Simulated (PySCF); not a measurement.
**Ways to converge the SCF of Na2**

Do solver options change the result for Na2, or only the number of cycles?

Program: PySCF 2.14.0. Level of theory: each script names its method and basis. These are calculated values, not measurements.

2 further runs of the same task are left out: 2 that didn't finish.

## 1. The system as given

Na2: 2 atoms, charge 0, spin multiplicity 1.

Bond lengths: Na1–Na2 2.835 Å.

## 2. Base script

Contents of input.py:

```python
from pyscf import gto, scf
from pyscf.prop.polarizability import rhf as pol

mol = gto.M(
    atom='Na 0 0 0; Na 0 0 2.835',
    basis='pcseg-2',
    charge=0,
    spin=0,
    verbose=4,
)
mf = scf.RHF(mol)
mf.kernel()
print('polarizability (a.u.)')
print(pol.Polarizability(mf).polarizability().round(4))
mf.dip_moment()
print('orbital energies (hartree):', mf.mo_energy[..., max(0, mol.nelec[1]-3):mol.nelec[0]+3].round(4))
```

The run is started by

```console
OMP_NUM_THREADS=1 python input.py
```

The log of this run is left out.

Base result: E(SCF) = -323.691345 Eh, 7 cycles, μ = 0.00 D, α(xx, yy, zz) = 199.2, 199.2, 323.9 bohr³.

The bond length is a typed value, not an optimised one.

## 3. Convergence threshold 1e-11 hartree

Run 1 changes convergence threshold: default → 1e-11 hartree.

input.py: that of step 2 with these lines changed.

```diff
@@ -11,2 +11,3 @@
 mf = scf.RHF(mol)
+mf.conv_tol = 1e-11
 mf.kernel()
```

The run is started by

```console
OMP_NUM_THREADS=1 python input.py
```

The program printed:

```text
PySCF version 2.14.0

[INPUT] verbose = 4
[INPUT] num. atoms = 2
[INPUT] num. electrons = 22
[INPUT] charge = 0
[INPUT] spin (= nelec alpha-beta = 2S) = 0
[INPUT] symmetry False subgroup None
[INPUT] Mole.unit = angstrom
[INPUT] Symbol           X                Y                Z      unit          X                Y                Z       unit  Magmom
[INPUT]  1 Na     0.000000000000   0.000000000000   0.000000000000 AA    0.000000000000   0.000000000000   0.000000000000 Bohr   0.0
[INPUT]  2 Na     0.000000000000   0.000000000000   2.835000000000 AA    0.000000000000   0.000000000000   5.357373563142 Bohr   0.0

nuclear repulsion = 22.5856940110476
number of shells = 6
number of NR pGTOs = 94
number of NR cGTOs = 38
basis = pcseg-2
ecp = {}

******** <class 'pyscf.scf.hf.RHF'> ********
method = RHF
initial guess = minao
damping factor = 0
level_shift factor = 0
DIIS = <class 'pyscf.scf.diis.CDIIS'>
diis_start_cycle = 1
diis_space = 8
diis_damp = 0
SCF conv_tol = 1e-11
SCF conv_tol_grad = None
SCF max_cycles = 50
direct_scf = True
direct_scf_tol = 1e-13
Set gradient conv threshold to 3.16228e-06
Initial guess from minao.
init E= -323.652739213238
  HOMO = -0.148558805015642  LUMO = -0.0158671987267978  gap/eV = 3.61072
cycle= 1 E= -323.690548079528  delta_E= -0.0378  |g|= 0.0311  |ddm|= 0.711
  HOMO = -0.172398946868445  LUMO = 0.00651106663926537  gap/eV = 4.86839
cycle= 2 E= -323.691222525856  delta_E= -0.000674  |g|= 0.0101  |ddm|= 0.0555
  HOMO = -0.170629488433367  LUMO = 0.00827097916539898  gap/eV = 4.86813
cycle= 3 E= -323.69133920461  delta_E= -0.000117  |g|= 0.00166  |ddm|= 0.0314
  HOMO = -0.170336666578765  LUMO = 0.00852390815096449  gap/eV = 4.86704
cycle= 4 E= -323.691344432075  delta_E= -5.23e-06  |g|= 0.000326  |ddm|= 0.00827
  HOMO = -0.17028744857288  LUMO = 0.00856070747382454  gap/eV = 4.86671
cycle= 5 E= -323.691344748108  delta_E= -3.16e-07  |g|= 6.1e-05  |ddm|= 0.00282
  HOMO = -0.170293832147245  LUMO = 0.00855878272192889  gap/eV = 4.86683
cycle= 6 E= -323.691344757617  delta_E= -9.51e-09  |g|= 3.84e-06  |ddm|= 0.000651
  HOMO = -0.170294578328829  LUMO = 0.00855796478557114  gap/eV = 4.86683
cycle= 7 E= -323.691344757628  delta_E= -1.19e-11  |g|= 3.68e-07  |ddm|= 2.1e-05
  HOMO = -0.170294651840517  LUMO = 0.008557901000807  gap/eV = 4.86683
cycle= 8 E= -323.691344757628  delta_E= 2.84e-13  |g|= 5.19e-08  |ddm|= 2.17e-06
  HOMO = -0.170294662177846  LUMO = 0.00855788543078262  gap/eV = 4.86683
Extra cycle  E= -323.691344757629  delta_E= -5.68e-13  |g|= 1.73e-08  |ddm|= 3.11e-07
converged SCF energy = -323.691344757629
polarizability (a.u.)
Isotropic polarizability 240.788016765
Polarizability anisotropy 124.700674828
[[199.2211  -0.      -0.    ]
 [ -0.     199.2211  -0.    ]
 [ -0.      -0.     323.9218]]
Dipole moment(X, Y, Z, Debye):  0.00000,  0.00000,  0.00000
orbital energies (hartree): [-1.4972 -1.4969 -0.1703  0.0086  0.0452  0.0452]
```

Wall time 1.4 s (1 thread of Arm Neoverse N1, shared host).

Result: E(SCF) = -323.691345 Eh (no change), 8 cycles, μ = 0.00 D, α(xx, yy, zz) = 199.2, 199.2, 323.9 bohr³.

## 4. Level shift 1 hartree

Run 2 changes level shift: none → 1 hartree.

input.py: that of step 2 with these lines changed.

```diff
@@ -11,2 +11,3 @@
 mf = scf.RHF(mol)
+mf.level_shift = 1.0
 mf.kernel()
```

The run is started by

```console
OMP_NUM_THREADS=1 python input.py
```

The program printed:

```text
[... 24 set-up lines left out, the same as in an earlier log ...]
level_shift factor = 1.0
[... 4 set-up lines left out, the same as in an earlier log ...]
SCF conv_tol = 1e-09
[... 4 set-up lines left out, the same as in an earlier log ...]
Set gradient conv threshold to 3.16228e-05
[... 1 set-up line left out, the same as in an earlier log ...]
init E= -323.652739213238
  HOMO = 0.0751333191497263  LUMO = 0.781123293646664  gap/eV = 19.21097
cycle= 1 E= -323.687597907248  delta_E= -0.0349  |g|= 0.07  |ddm|= 0.699
  HOMO = -0.173300141084531  LUMO = 1.00531391831707  gap/eV = 32.07172
cycle= 2 E= -323.689080575283  delta_E= -0.00148  |g|= 0.0356  |ddm|= 0.0382
  HOMO = -0.172917890110518  LUMO = 1.00594640332081  gap/eV = 32.07853
cycle= 3 E= -323.68979042827  delta_E= -0.00071  |g|= 0.0252  |ddm|= 0.0267
  HOMO = -0.171892287526059  LUMO = 1.00686697062684  gap/eV = 32.07567
cycle= 4 E= -323.690296861763  delta_E= -0.000506  |g|= 0.0197  |ddm|= 0.0248
  HOMO = -0.171780278884379  LUMO = 1.00714969077911  gap/eV = 32.08032
cycle= 5 E= -323.690626672134  delta_E= -0.00033  |g|= 0.0159  |ddm|= 0.0201
  HOMO = -0.170682712138343  LUMO = 1.00787934027033  gap/eV = 32.07031
cycle= 6 E= -323.690871286115  delta_E= -0.000245  |g|= 0.0129  |ddm|= 0.0196
  HOMO = -0.170723813422955  LUMO = 1.00795873704598  gap/eV = 32.07359
cycle= 7 E= -323.691030216056  delta_E= -0.000159  |g|= 0.0104  |ddm|= 0.0163
  HOMO = -0.170562404496498  LUMO = 1.00814819492822  gap/eV = 32.07435
cycle= 8 E= -323.691138796563  delta_E= -0.000109  |g|= 0.00837  |ddm|= 0.0146
  HOMO = -0.170504286892831  LUMO = 1.00827329945375  gap/eV = 32.07617
cycle= 9 E= -323.691211121607  delta_E= -7.23e-05  |g|= 0.00672  |ddm|= 0.0125
  HOMO = -0.170490038361922  LUMO = 1.00833609295364  gap/eV = 32.07749
cycle= 10 E= -323.691258166654  delta_E= -4.7e-05  |g|= 0.00539  |ddm|= 0.0102
  HOMO = -0.170414890306079  LUMO = 1.00841832826024  gap/eV = 32.07769
cycle= 11 E= -323.691288696496  delta_E= -3.05e-05  |g|= 0.00433  |ddm|= 0.00819
  HOMO = -0.170399030497031  LUMO = 1.00844483783581  gap/eV = 32.07798
cycle= 12 E= -323.691308303437  delta_E= -1.96e-05  |g|= 0.00349  |ddm|= 0.00647
  HOMO = -0.170365378138698  LUMO = 1.00847939421265  gap/eV = 32.07800
cycle= 13 E= -323.691321108241  delta_E= -1.28e-05  |g|= 0.0028  |ddm|= 0.0052
  HOMO = -0.170349019140861  LUMO = 1.00850620687423  gap/eV = 32.07828
cycle= 14 E= -323.69132941134  delta_E= -8.3e-06  |g|= 0.00226  |ddm|= 0.00415
  HOMO = -0.170328874246146  LUMO = 1.00852386186985  gap/eV = 32.07822
cycle= 15 E= -323.691334793067  delta_E= -5.38e-06  |g|= 0.00183  |ddm|= 0.00327
  HOMO = -0.17029558254138  LUMO = 1.0085517874378  gap/eV = 32.07807
cycle= 16 E= -323.691338295814  delta_E= -3.5e-06  |g|= 0.00148  |ddm|= 0.0026
  HOMO = -0.170296436391161  LUMO = 1.00855486721559  gap/eV = 32.07818
cycle= 17 E= -323.691340570136  delta_E= -2.27e-06  |g|= 0.0012  |ddm|= 0.00208
  HOMO = -0.170294671695977  LUMO = 1.00855652151311  gap/eV = 32.07817
cycle= 18 E= -323.691342039928  delta_E= -1.47e-06  |g|= 0.000966  |ddm|= 0.00166
  HOMO = -0.170297637739583  LUMO = 1.00855374552391  gap/eV = 32.07818
cycle= 19 E= -323.691342984784  delta_E= -9.45e-07  |g|= 0.000778  |ddm|= 0.00131
  HOMO = -0.170299856926242  LUMO = 1.00855253322418  gap/eV = 32.07821
cycle= 20 E= -323.691343599729  delta_E= -6.15e-07  |g|= 0.000628  |ddm|= 0.00106
  HOMO = -0.170299066468686  LUMO = 1.00855290769066  gap/eV = 32.07820
cycle= 21 E= -323.691344000018  delta_E= -4e-07  |g|= 0.000508  |ddm|= 0.000847
  HOMO = -0.170298410396901  LUMO = 1.00855359851886  gap/eV = 32.07820
cycle= 22 E= -323.691344261467  delta_E= -2.61e-07  |g|= 0.000411  |ddm|= 0.000683
  HOMO = -0.170295391530721  LUMO = 1.00855669362983  gap/eV = 32.07820
cycle= 23 E= -323.69134443316  delta_E= -1.72e-07  |g|= 0.000334  |ddm|= 0.000555
  HOMO = -0.170296004019503  LUMO = 1.00855618927565  gap/eV = 32.07820
cycle= 24 E= -323.691344545361  delta_E= -1.12e-07  |g|= 0.000271  |ddm|= 0.000448
  HOMO = -0.170295152729394  LUMO = 1.00855730156597  gap/eV = 32.07821
cycle= 25 E= -323.691344618771  delta_E= -7.34e-08  |g|= 0.000219  |ddm|= 0.000363
  HOMO = -0.170294748597709  LUMO = 1.00855776338782  gap/eV = 32.07821
cycle= 26 E= -323.691344666824  delta_E= -4.81e-08  |g|= 0.000177  |ddm|= 0.000294
  HOMO = -0.170294678768594  LUMO = 1.00855781265643  gap/eV = 32.07821
cycle= 27 E= -323.691344698219  delta_E= -3.14e-08  |g|= 0.000144  |ddm|= 0.000238
  HOMO = -0.170294776743941  LUMO = 1.00855774963842  gap/eV = 32.07821
cycle= 28 E= -323.691344718751  delta_E= -2.05e-08  |g|= 0.000116  |ddm|= 0.000192
  HOMO = -0.170294796588414  LUMO = 1.00855774422538  gap/eV = 32.07821
cycle= 29 E= -323.691344732181  delta_E= -1.34e-08  |g|= 9.4e-05  |ddm|= 0.000155
  HOMO = -0.170294683290535  LUMO = 1.00855786918139  gap/eV = 32.07821
cycle= 30 E= -323.691344740975  delta_E= -8.79e-09  |g|= 7.62e-05  |ddm|= 0.000126
  HOMO = -0.170294710199639  LUMO = 1.00855784361992  gap/eV = 32.07821
cycle= 31 E= -323.69134474673  delta_E= -5.76e-09  |g|= 6.17e-05  |ddm|= 0.000102
  HOMO = -0.170294712243293  LUMO = 1.00855783841688  gap/eV = 32.07821
cycle= 32 E= -323.691344750497  delta_E= -3.77e-09  |g|= 5e-05  |ddm|= 8.24e-05
  HOMO = -0.170294703938946  LUMO = 1.00855783263725  gap/eV = 32.07821
cycle= 33 E= -323.691344752958  delta_E= -2.46e-09  |g|= 4.05e-05  |ddm|= 6.66e-05
  HOMO = -0.170294702116378  LUMO = 1.00855783495835  gap/eV = 32.07821
cycle= 34 E= -323.691344754569  delta_E= -1.61e-09  |g|= 3.28e-05  |ddm|= 5.4e-05
  HOMO = -0.170294700178427  LUMO = 1.00855783736502  gap/eV = 32.07821
cycle= 35 E= -323.691344755624  delta_E= -1.06e-09  |g|= 2.65e-05  |ddm|= 4.37e-05
  HOMO = -0.170294686883379  LUMO = 1.0085578499312  gap/eV = 32.07821
cycle= 36 E= -323.691344756315  delta_E= -6.91e-10  |g|= 2.15e-05  |ddm|= 3.54e-05
  HOMO = -0.17029944481375  LUMO = 0.00855399962920877  gap/eV = 4.86685
Extra cycle  E= -323.691344757446  delta_E= -1.13e-09  |g|= 8.28e-06  |ddm|= 9.85e-05
converged SCF energy = -323.691344757446
polarizability (a.u.)
Isotropic polarizability 240.793599882
Polarizability anisotropy 124.712189218
[[199.2229  -0.      -0.    ]
 [ -0.     199.2229  -0.    ]
 [ -0.      -0.     323.9351]]
Dipole moment(X, Y, Z, Debye):  0.00000,  0.00000, -0.00000
orbital energies (hartree): [-1.4973 -1.4969 -0.1703  0.0086  0.0452  0.0452]
```

It took 1.7 s on 1 thread of Arm Neoverse N1, shared host.

This run: E(SCF) = -323.691345 Eh (no change), 36 cycles, μ = 0.00 D, α(xx, yy, zz) = 199.2, 199.2, 323.9 bohr³.

## 5. Initial guess sap

Run 3 changes initial guess: minao → sap.

input.py: that of step 2 with these lines changed.

```diff
@@ -11,2 +11,3 @@
 mf = scf.RHF(mol)
+mf.init_guess = 'sap'
 mf.kernel()
```

The run is started by

```console
OMP_NUM_THREADS=1 python input.py
```

The program printed:

```text
[... 22 set-up lines left out, the same as in an earlier log ...]
initial guess = sap
[... 12 set-up lines left out, the same as in an earlier log ...]
Initial guess from superposition of atomic potentials (doi:10.1021/acs.jctc.8b01089)
This is the Gaussian fit version as described in doi:10.1063/5.0004046.
Found SAP basis sapgrasplarge
  HOMO = -0.172034850301313  LUMO = -0.079991530791021  gap/eV = 2.50463
init E= -323.64263046367
  HOMO = -0.143527114649232  LUMO = 0.0212552419681149  gap/eV = 4.48396
cycle= 1 E= -323.689120382744  delta_E= -0.0465  |g|= 0.0474  |ddm|= 0.656
  HOMO = -0.163117813034549  LUMO = 0.0137242512145095  gap/eV = 4.81212
cycle= 2 E= -323.691098035852  delta_E= -0.00198  |g|= 0.014  |ddm|= 0.171
  HOMO = -0.168760692549935  LUMO = 0.00998487510075741  gap/eV = 4.86391
cycle= 3 E= -323.691323582776  delta_E= -0.000226  |g|= 0.00428  |ddm|= 0.0575
  HOMO = -0.170395432314923  LUMO = 0.00854357398375605  gap/eV = 4.86918
cycle= 4 E= -323.691344613373  delta_E= -2.1e-05  |g|= 0.00028  |ddm|= 0.0226
  HOMO = -0.170275296879896  LUMO = 0.0085704533329416  gap/eV = 4.86664
cycle= 5 E= -323.691344739717  delta_E= -1.26e-07  |g|= 7.66e-05  |ddm|= 0.0018
  HOMO = -0.170295274252066  LUMO = 0.00855879924848413  gap/eV = 4.86687
cycle= 6 E= -323.691344757358  delta_E= -1.76e-08  |g|= 1.01e-05  |ddm|= 0.000672
  HOMO = -0.170294869207424  LUMO = 0.00855734813368247  gap/eV = 4.86682
cycle= 7 E= -323.691344757624  delta_E= -2.66e-10  |g|= 1.47e-06  |ddm|= 9.38e-05
  HOMO = -0.170294804362634  LUMO = 0.00855772871505422  gap/eV = 4.86683
Extra cycle  E= -323.691344757628  delta_E= -3.52e-12  |g|= 5.18e-07  |ddm|= 8.59e-06
converged SCF energy = -323.691344757628
polarizability (a.u.)
Isotropic polarizability 240.788354274
Polarizability anisotropy 124.700746322
[[199.2214   0.      -0.    ]
 [  0.     199.2214  -0.    ]
 [ -0.      -0.     323.9222]]
Dipole moment(X, Y, Z, Debye):  0.00000,  0.00000,  0.00000
orbital energies (hartree): [-1.4972 -1.4969 -0.1703  0.0086  0.0452  0.0452]
```

Run time: 1.4 s. Hardware: 1 thread of Arm Neoverse N1, shared host.

Result: E(SCF) = -323.691345 Eh (no change), 7 cycles, μ = 0.00 D, α(xx, yy, zz) = 199.2, 199.2, 323.9 bohr³.

## 6. DIIS space off

Run 4 changes DIIS space: default → off.

input.py: that of step 2 with these lines changed.

```diff
@@ -11,2 +11,3 @@
 mf = scf.RHF(mol)
+mf.diis = False
 mf.kernel()
```

The run is started by

```console
OMP_NUM_THREADS=1 python input.py
```

The program printed:

```text
[... 25 set-up lines left out, the same as in an earlier log ...]
DIIS disabled
[... 7 set-up lines left out, the same as in an earlier log ...]
init E= -323.652739213238
  HOMO = -0.148558805015642  LUMO = -0.0158671987267978  gap/eV = 3.61072
cycle= 1 E= -323.690548079528  delta_E= -0.0378  |g|= 0.0311  |ddm|= 0.711
  HOMO = -0.172398946868445  LUMO = 0.00651106663926537  gap/eV = 4.86839
cycle= 2 E= -323.691222525856  delta_E= -0.000674  |g|= 0.0101  |ddm|= 0.0555
  HOMO = -0.171083616525721  LUMO = 0.00781232926629105  gap/eV = 4.86801
cycle= 3 E= -323.691323729999  delta_E= -0.000101  |g|= 0.00374  |ddm|= 0.0231
  HOMO = -0.170604793896053  LUMO = 0.00826976525620182  gap/eV = 4.86742
cycle= 4 E= -323.691340945874  delta_E= -1.72e-05  |g|= 0.00147  |ddm|= 0.0106
  HOMO = -0.170415476045248  LUMO = 0.00844513695896509  gap/eV = 4.86705
cycle= 5 E= -323.691344045413  delta_E= -3.1e-06  |g|= 0.000601  |ddm|= 0.00488
  HOMO = -0.170342527110112  LUMO = 0.00851286431135545  gap/eV = 4.86690
cycle= 6 E= -323.691344622236  delta_E= -5.77e-07  |g|= 0.000251  |ddm|= 0.00225
  HOMO = -0.170313902475464  LUMO = 0.0085396209431936  gap/eV = 4.86685
cycle= 7 E= -323.691344731641  delta_E= -1.09e-07  |g|= 0.000107  |ddm|= 0.00103
  HOMO = -0.17030251289994  LUMO = 0.00855036818043153  gap/eV = 4.86683
cycle= 8 E= -323.691344752613  delta_E= -2.1e-08  |g|= 4.61e-05  |ddm|= 0.000467
  HOMO = -0.170297910716265  LUMO = 0.00855475125475458  gap/eV = 4.86683
cycle= 9 E= -323.691344756658  delta_E= -4.04e-09  |g|= 2e-05  |ddm|= 0.00021
  HOMO = -0.170296024613907  LUMO = 0.00855656255655823  gap/eV = 4.86683
cycle= 10 E= -323.69134475744  delta_E= -7.82e-10  |g|= 8.71e-06  |ddm|= 9.44e-05
  HOMO = -0.170295241716395  LUMO = 0.00855731969340567  gap/eV = 4.86683
Extra cycle  E= -323.691344757592  delta_E= -1.52e-10  |g|= 3.81e-06  |ddm|= 4.22e-05
converged SCF energy = -323.691344757592
polarizability (a.u.)
Isotropic polarizability 240.78921568
Polarizability anisotropy 124.706489232
[[199.2204   0.      -0.    ]
 [  0.     199.2204  -0.    ]
 [ -0.      -0.     323.9269]]
Dipole moment(X, Y, Z, Debye): -0.00000, -0.00000,  0.00000
orbital energies (hartree): [-1.4972 -1.4969 -0.1703  0.0086  0.0452  0.0452]
```

Wall time 1.4 s (1 thread of Arm Neoverse N1, shared host).

This run: E(SCF) = -323.691345 Eh (no change), 10 cycles, μ = 0.00 D, α(xx, yy, zz) = 199.2, 199.2, 323.9 bohr³.

## 7. Side by side

```tsv
run	E(SCF) (hartree)	from base (eV)	cycles	gap (eV)
base	-323.691345	0	7	4.87
convergence threshold 1e-11 hartree	-323.691345	0.0000	8	4.87
level shift 1 hartree	-323.691345	0.0000	36	4.87
initial guess sap	-323.691345	0.0000	7	4.87
DIIS space off	-323.691345	0.0000	10	4.87
```

Wall time on 1 thread of Arm Neoverse N1, shared host, start-up included: base 1.5 s; convergence threshold 1e-11 hartree 1.4 s; level shift 1 hartree 1.7 s; initial guess sap 1.4 s; DIIS space off 1.4 s.

Distance from each run's final energy (log10 hartree) by cycle:

```tsv
run	cycle 1	cycle 2	cycle 3	cycle 5	cycle 8	cycle 12
base	-3.1	-3.9	-5.3	-8.0	done	done
convergence threshold 1e-11 hartree	-3.1	-3.9	-5.3	-8.0	< -11	done
level shift 1 hartree	-2.4	-2.6	-2.8	-3.1	-3.7	-4.4
initial guess sap	-2.7	-3.6	-4.7	-7.7	done	done
DIIS space off	-3.1	-3.9	-4.7	-6.1	-8.3	done
```

The SCF energy stays the same, to the digits that matter, with convergence threshold 1e-11 hartree or level shift 1 hartree or initial guess sap or DIIS space off. The base needs 7 cycles and the run with level shift 1 hartree needs 36.
